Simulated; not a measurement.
# C₂H₅NS: a spread of methods and bases, part 2 of 2

Gaussian basis; the settings change from run to run. The steps go on from the part before.

## 7. PBE0-DH/cc-pVDZ

Set apart from the defaults: multiplicity 3, high accuracy.

in.yaml reads:

```yaml
crystal:
  periodic: [false, false, false]
  atoms:
    - {symbol: C, position_ang: [-0.619852, 0.853058, -0.282178]}
    - {symbol: C, position_ang: [0.113377, -0.453010, -0.358867]}
    - {symbol: N, position_ang: [0.811829, -0.761013, 0.742239]}
    - {symbol: S, position_ang: [0.055107, -1.441254, -1.670138]}
    - {symbol: H, position_ang: [-1.026331, 1.112328, -1.254997]}
    - {symbol: H, position_ang: [-1.444521, 0.770238, 0.432921]}
    - {symbol: H, position_ang: [0.041585, 1.654076, 0.062209]}
    - {symbol: H, position_ang: [1.315002, -1.631289, 0.772153]}
    - {symbol: H, position_ang: [0.842302, -0.149333, 1.539459]}
basis:
  gaussian: {orbitals: cc-pVDZ}
magnetization: {spin_polarized: true, initial_magnetization: 2}
hamiltonian: {xc: {name: PBE0-DH}}
accuracy: high
output: {forces: true}
```

Command:

```bash
$ dft run in.yaml --threads 2 --pin off --events-out ev --progress --plain --max-ram 4352MiB
```

The program printed, shortened:

```text
Functional definition: PBE0-DH
  name "PBE0-DH"
  cite "Brémond & Adamo, J. Chem. Phys. 135, 024106 (2011) doi:10.1063/1.3604569"
  cite "Perdew, Burke & Ernzerhof, Phys. Rev. Lett. 77, 3865 (1996) doi:10.1103/PhysRevLett.77.3865"
[...]
2043 factors; integrals over basis functions are off by at most 4.0e-9 eV
[...]
mean field -14466.79022966 eV, -531.6447349975 hartree, gradient 5.8e-8 eV, S^2 2.010269; 2 other end points of the search recorded, 0 dependent functions left out
8 core orbitals not correlated: weight in the atoms' cores, before any rotation towards them, 1.000 or more for the frozen orbitals, at most 0.000 for the correlated occupied ones
reference -14466.79023126 eV, -531.6447350560 hartree; 13, 11 occupied and 64, 66 virtual orbitals, 2043 factors
second order -18.18225758 eV of doubles, -0.00000000 eV of singles
[...]
Total energy: -14469.06301345 eV, -531.7282582613 hartree
Atom 0 at    -0.619852     0.853058    -0.282178 Å, force     0.073166    -0.911160    -0.347544 eV/Å
Atom 1 at     0.113377    -0.453010    -0.358867 Å, force    -1.215151     3.398290     0.857474 eV/Å
Atom 2 at     0.811829    -0.761013     0.742239 Å, force     1.595318    -1.353797     1.882656 eV/Å
Atom 3 at     0.055107    -1.441254    -1.670138 Å, force    -0.164777    -1.844073    -2.504941 eV/Å
Atom 4 at    -1.026331     1.112328    -1.254997 Å, force    -0.203383     0.304520    -0.239398 eV/Å
Atom 5 at    -1.444521     0.770238     0.432921 Å, force    -0.360185     0.131552     0.180663 eV/Å
Atom 6 at     0.041585     1.654076     0.062209 Å, force     0.216548     0.219699    -0.034017 eV/Å
Atom 7 at     1.315002    -1.631289     0.772153 Å, force     0.069357     0.163032     0.349549 eV/Å
Atom 8 at     0.842302    -0.149333     1.539459 Å, force    -0.010894    -0.108064    -0.144442 eV/Å
Dipole moment:     0.125419     0.091378     0.384527 e Å
```

Run time: 28 s. Hardware: 2 threads of Arm Neoverse V2, shared host; peak memory 0.51 GiB.

Largest force 3.709 eV/Å, dipole 1.99 D, ⟨S²⟩ 2.010.

## 8. wPBEh/cc-pVDZ

Set apart from the defaults: atoms shaken by 0.08 Å, density fitting with def2-universal-jkfit, the search for lower states set to off.

in.yaml reads:

```yaml
crystal:
  periodic: [false, false, false]
  atoms:
    - {symbol: C, position_ang: [-0.743082, 0.861200, -0.259928]}
    - {symbol: C, position_ang: [0.023711, -0.481820, -0.385489]}
    - {symbol: N, position_ang: [0.794773, -0.786390, 0.675151]}
    - {symbol: S, position_ang: [-0.016064, -1.449021, -1.654520]}
    - {symbol: H, position_ang: [-1.180773, 0.995328, -1.107314]}
    - {symbol: H, position_ang: [-1.537549, 0.788072, 0.416830]}
    - {symbol: H, position_ang: [0.151094, 1.725235, -0.013189]}
    - {symbol: H, position_ang: [1.322331, -1.675179, 0.771975]}
    - {symbol: H, position_ang: [0.802476, -0.113280, 1.577807]}
basis:
  gaussian: {orbitals: cc-pVDZ, fitting: {mean_field: def2-universal-jkfit}}
hamiltonian: {xc: {name: wPBEh}}
scf: {lower_state_search: off}
```

The command is unchanged.

The program printed, shortened:

```text
Functional definition: wPBEh
  name "wPBEh"
  cite "Heyd, Scuseria & Ernzerhof, J. Chem. Phys. 118, 8207 (2003) doi:10.1063/1.1564060"
  cite "Krukau, Vydrov, Izmaylov & Scuseria, J. Chem. Phys. 125, 224106 (2006) doi:10.1063/1.2404663"
  cite "Heyd & Scuseria, J. Chem. Phys. 120, 7274 (2004) doi:10.1063/1.1668634"
  cite "Ernzerhof & Perdew, J. Chem. Phys. 109, 3313 (1998) doi:10.1063/1.476928"
  cite "Perdew, Burke & Ernzerhof, Phys. Rev. Lett. 77, 3865 (1996) doi:10.1103/PhysRevLett.77.3865"
  parent pbe
[...]
445 factors; integrals over basis functions are off by at most 3.2e-1 eV
445 factors; integrals over basis functions are off by at most 1.8e-7 eV
[...]
mean field -14472.74682652 eV, -531.8636358944 hartree, gradient 1.5e-6 eV, S^2 0.000000; 0 other end points of the search recorded, 0 dependent functions left out
reference -14472.74685773 eV, -531.8636370416 hartree; 20, 20 occupied and 65, 65 virtual orbitals, 445 factors
Total energy: -14472.74685773 eV, -531.8636370416 hartree
Checks for a lower state left out: stability, starts, cluster_reference, orbital_swaps, neighbouring_geometries, increment
```

Wall time 0.7 s (2 threads of Arm Neoverse V2, shared host).

## 9. LC-wPBE/def2-SVP

in.yaml reads:

```yaml
crystal:
  periodic: [false, false, false]
  atoms:
    - {symbol: C, position_ang: [-0.619852, 0.853058, -0.282178]}
    - {symbol: C, position_ang: [0.113377, -0.453010, -0.358867]}
    - {symbol: N, position_ang: [0.811829, -0.761013, 0.742239]}
    - {symbol: S, position_ang: [0.055107, -1.441254, -1.670138]}
    - {symbol: H, position_ang: [-1.026331, 1.112328, -1.254997]}
    - {symbol: H, position_ang: [-1.444521, 0.770238, 0.432921]}
    - {symbol: H, position_ang: [0.041585, 1.654076, 0.062209]}
    - {symbol: H, position_ang: [1.315002, -1.631289, 0.772153]}
    - {symbol: H, position_ang: [0.842302, -0.149333, 1.539459]}
basis:
  gaussian: {orbitals: def2-SVP}
hamiltonian: {xc: {name: LC-wPBE}}
output: {forces: true}
```

The command is unchanged.

The program printed, shortened:

```text
Functional definition: LC-wPBE
  name "LC-wPBE"
  cite "Vydrov & Scuseria, J. Chem. Phys. 125, 234109 (2006) doi:10.1063/1.2409292"
  cite "Heyd & Scuseria, J. Chem. Phys. 120, 7274 (2004) doi:10.1063/1.1668634"
  cite "Ernzerhof & Perdew, J. Chem. Phys. 109, 3313 (1998) doi:10.1063/1.476928"
  cite "Perdew, Burke & Ernzerhof, Phys. Rev. Lett. 77, 3865 (1996) doi:10.1103/PhysRevLett.77.3865"
  parent pbe
[...]
983 factors; their error is unknown
306 factors; integrals over basis functions are off by at most 1.7e-5 eV
[...]
mean field -14469.51048110 eV, -531.7447023938 hartree, gradient 3.1e-5 eV, S^2 0.000000; 0 other end points of the search recorded, 0 dependent functions left out
[...]
reference -14469.51048110 eV, -531.7447023940 hartree; 20, 20 occupied and 65, 65 virtual orbitals, 983 factors
Total energy: -14469.51048110 eV, -531.7447023940 hartree
Atom 0 at    -0.619852     0.853058    -0.282178 Å, force     0.051797    -0.084822     0.055623 eV/Å
Atom 1 at     0.113377    -0.453010    -0.358867 Å, force    -0.001411    -0.161004    -0.252780 eV/Å
Atom 2 at     0.811829    -0.761013     0.742239 Å, force    -0.083632     0.065915    -0.080719 eV/Å
Atom 3 at     0.055107    -1.441254    -1.670138 Å, force    -0.005686     0.123193     0.154610 eV/Å
Atom 4 at    -1.026331     1.112328    -1.254997 Å, force    -0.104353     0.061636    -0.264297 eV/Å
Atom 5 at    -1.444521     0.770238     0.432921 Å, force    -0.158503    -0.028546     0.125586 eV/Å
Atom 6 at     0.041585     1.654076     0.062209 Å, force     0.134642     0.141819     0.053136 eV/Å
Atom 7 at     1.315002    -1.631289     0.772153 Å, force     0.153959    -0.276809    -0.009741 eV/Å
Atom 8 at     0.842302    -0.149333     1.539459 Å, force     0.013186     0.158616     0.218583 eV/Å
Dipole moment:     0.146041     0.429074     0.859598 e Å
```

It took 1.3 s on 2 threads of Arm Neoverse V2, shared host.

Largest force 0.317 eV/Å, dipole 4.67 D.

## 10. wB97M-V/cc-pVDZ

in.yaml: that of step 9 with these lines changed.

```diff
@@ -13,4 +13,3 @@
 basis:
-  gaussian: {orbitals: def2-SVP}
-hamiltonian: {xc: {name: LC-wPBE}}
-output: {forces: true}
+  gaussian: {orbitals: cc-pVDZ}
+hamiltonian: {xc: {name: wB97M-V}}
```

Launched as before.

The program printed, shortened:

```text
Functional definition: wB97M-V
  name "wB97M-V"
  cite "Mardirossian & Head-Gordon, J. Chem. Phys. 144, 214110 (2016) doi:10.1063/1.4952647"
  cite "Becke, J. Chem. Phys. 107, 8554 (1997) doi:10.1063/1.475007"
  cite "Vydrov & Van Voorhis, J. Chem. Phys. 133, 244103 (2010) doi:10.1063/1.3521275"
  # Of w^i u^j: cxij and so on, Table III.
[...]
  gx(w, u) = 1 - cx + cx01*u + cx10*w
  gss(w, u) = css00 + css04*u^4 + css10*w + css20*w^2 + css43*w^4*u^3
  gos(w, u) = cos00 + cos10*w + (cos20 + cos21*u)*w^2 + (cos60 + cos61*u)*w^6
[...]
      + integral(e_c_pw_mod_opposite_spin*gos(b97_w_opposite, b97_u_opposite)) + vv10(b, c)
806 factors; integrals over basis functions are off by at most 1.4e-3 eV
259 factors; integrals over basis functions are off by at most 5.9e-6 eV
[...]
mean field -14478.91118701 eV, -532.0901719641 hartree, gradient 2.1e-5 eV, S^2 0.000000; 0 other end points of the search recorded, 0 dependent functions left out
reference -14478.91122265 eV, -532.0901732737 hartree; 20, 20 occupied and 65, 65 virtual orbitals, 806 factors
Total energy: -14478.91122265 eV, -532.0901732737 hartree
```

Run time: 4.5 s. Hardware: 2 threads of Arm Neoverse V2, shared host.

## 11. The runs in one table

| level | charge | multiplicity | geometry | functions | energy (eV) | time |
| --- | --- | --- | --- | --- | --- | --- |
| SPW92/x2c-TZVPPall | 0 | 1 | shaken | 205 | -14442.997 | 0.8 s |
| r2SCAN50/6-31++G** | 1 | 2 | relaxed | 110 | -14468.765 | 4.2 s |
| SPW92/pcseg-2 | 0 | 1 | relaxed | 194 | -14413.670 | 1.4 s |
| B2PLYP/pcseg-2 | 0 | 1 | shaken | 194 | -14472.994 | 12 s |
| PBE/x2c-TZVPPall | 0 | 3 | relaxed, point charge | 205 | -14501.934 | 13 s |
| PBE0-DH/cc-pVDZ | 0 | 3 | relaxed | 85 | -14469.063 | 28 s |
| wPBEh/cc-pVDZ | 0 | 1 | shaken | 85 | -14472.747 | 0.7 s |
| LC-wPBE/def2-SVP | 0 | 1 | relaxed | 85 | -14469.510 | 1.3 s |
| wB97M-V/cc-pVDZ | 0 | 1 | relaxed | 85 | -14478.911 | 4.5 s |

## 12. What came out

The summary covers parts 1 to 2.

| quantity | value |
| --- | --- |
| runs | 9 |
| quickest | wPBEh/cc-pVDZ, 0.7 s |
| slowest | PBE0-DH/cc-pVDZ, 28 s |
| spread of total energies, same state and geometry | 65.2 eV |
| dipole, same state and geometry | 4.46 to 4.67 D |

In words: PBE0-DH/cc-pVDZ took 40 times as long as wPBEh/cc-pVDZ. The jobs differ in tasks and options as well as level. Total energies at one charge and spin differ by 65 eV between levels, so only differences within one level mean anything. At the PBE0-D4/def2-TZVP geometry and in the same state, runs without warnings or point charges leave forces up to 0.62 eV/Å (SPW92/pcseg-2), against 21.2 eV/Å where the atoms were moved.
